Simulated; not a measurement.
**Computed properties of HfCl4**

HfCl₄:
```yaml
crystal:
  lattice:
    - [6.12464, 0.00000, 0.00000]
    - [0.00000, 7.13497, 0.00000]
    - [-1.97044, 0.00000, 5.70985]
  atoms:
    - { symbol: Hf, position: [0.50000, 0.66630, 0.75000] }
    - { symbol: Hf, position: [0.50000, 0.33370, 0.25000] }
    - { symbol: Cl, position: [0.26684, 0.38937, 0.50448] }
    - { symbol: Cl, position: [0.73316, 0.61063, 0.49552] }
    - { symbol: Cl, position: [0.73316, 0.38937, 0.99552] }
    - { symbol: Cl, position: [0.26684, 0.61063, 0.00448] }
    - { symbol: Cl, position: [0.23901, 0.12950, 0.01236] }
    - { symbol: Cl, position: [0.76099, 0.87050, 0.98764] }
    - { symbol: Cl, position: [0.76099, 0.12950, 0.48764] }
    - { symbol: Cl, position: [0.23901, 0.87050, 0.51236] }
```

Space group P2/c (No. 13); conventional cell a = 6.1246 Å, b = 7.1350 Å, c = 6.0403 Å, α = 90.00°, β = 109.04°, γ = 90.00°.

Method: LDA in a plane-wave PAW code. Geometry: relaxed at this level of theory. Other levels are named where they apply.

**Cell and energy**

```yaml
volume_per_atom: 24.95 Å³
density: 4.26 g/cm³
Formation energy from the elements (no fitted shifts): -1.78 eV/atom
```

**Electronic structure**

```yaml
band_gap: 3.66 eV (indirect)
valence_band_maximum: at Γ
conduction_band_minimum: off the standard path, at k = (0.385, 0.000, -0.479) in fractions of the reciprocal vectors
smallest_direct_gap_on_the_standard_path: 3.71 eV
electron_effective_mass: 1.1, 3.4, 3.4 mₑ (principal values)
hole_effective_mass: 0.81, 1.1, 5.8 mₑ (principal values)
```

**Mechanics**

```yaml
Bulk modulus (Birch–Murnaghan fit): 144 kbar
Pressure derivative B′: 10.1
```

**Dielectric response**

```yaml
Electronic dielectric constant ε∞ (DFPT): 3.44 (xx), 3.62 (yy), 3.89 (zz)
Static dielectric constant ε0 (ions relaxed, cell fixed): 4.55 (xx), 5.12 (yy), 9.00 (zz)
Born charges (a third of the trace): Hf +4.03, Cl -1.08 to -0.93 e
```

**Phonons**

```yaml
Highest zone-centre frequency (without LO–TO term): 390 cm⁻¹
zone_centre_stability: no imaginary mode at Γ
dynamical_stability_on_the_path: stable (no imaginary branch)
zero_point_energy: 32.0 meV/atom
Vibrational entropy at 300 K: 37.2 J/(K·mol of atoms)
```

Measured values beside these (the calculation is for a static lattice, so differences also hold thermal and zero-point effects unless the basis says static lattice):

```tsv
quantity	measured	LDA	basis and source
ΔH_f (eV/atom)	-2.05	-1.78	room temperature; 298 K; as given in Amanda Wang, Ryan Kingsbury, Matthew McDermott et al., Scientific Reports (2021), doi:10.1038/s41598-021-94550-5
```

The workflow started from a Materials Project entry (that database holds measured and hypothetical structures alike); the Crystallography Open Database files this formula in space group No. 13, but the cells were not matched. Whether it is the stable phase at ambient conditions was not checked. The cell was relaxed with LDA under the symmetry of its start. No spin polarisation was allowed. A crystal of weakly bound chains computed without a dispersion correction: the cell and the soft elastic constants depend strongly on that. The references are the lowest solids computed at this level, not always the standard phases (solids in place of the gases). Scalar-relativistic: spin–orbit coupling is off unless named, which matters more the heavier the elements.

Potentials: the earlier of the program's two PAW sets. The files were generated under PBE; for other functionals the program regenerates the frozen cores, and for LDA and PBEsol the local potential too.
